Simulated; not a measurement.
System: chalcopyrite CuGaS2. Method: PBE-D3(BJ) (PAW).

Run with plane-wave cutoff 520 eV, 10×10×10 k mesh, Fermi–Dirac smearing 0.01 eV, no spin polarisation, scalar-relativistic PAW data made under PBE.

Shape and atoms are relaxed at each volume.

The direct gap at Γ against volume; x = 100 ln(V/18.464 Å³). One gap is withheld.

| V (Å³/atom) | x | gap (eV) |
|---|---|---|
| 17.726 | -4.08 | 1.051 |
| 18.095 | -2.02 | 0.942 |
| 18.464 | 0.00 | 0.837 |
| 18.834 | 1.98 | 0.738 |
| 19.203 | 3.92 | ? |

Task: Fit a straight line to the rows shown, give the volume deformation potential and predict the withheld gap.

Result: Means of the 4 rows: x̄ = -1.030, ȳ = 0.8920 eV. Σ(x − x̄)(y − ȳ) = -1.0546 and Σ(x − x̄)² = 20.404, so the slope is -0.0517 eV per unit of x, and dE_g/d ln V = -5.2 eV. At x = 3.92: 0.8920 + (-0.0517) × (3.92 − (-1.030)) = 0.636 eV. The run gives 0.643 eV, 0.007 eV above the line, as the curve bends the same way over all rows.

Measured, for comparison: band gap 2.5 eV (temperature not stated, not corrected to a static lattice, direct or pseudo-direct at Γ; as tabulated in Ghosh et al. (2024), arXiv:2401.16805).

Spin–orbit coupling is not included.

Note: the bulk modulus comes from volumes at which shape and atoms were relaxed.

The program is a quantum-chemistry and plane-wave code.
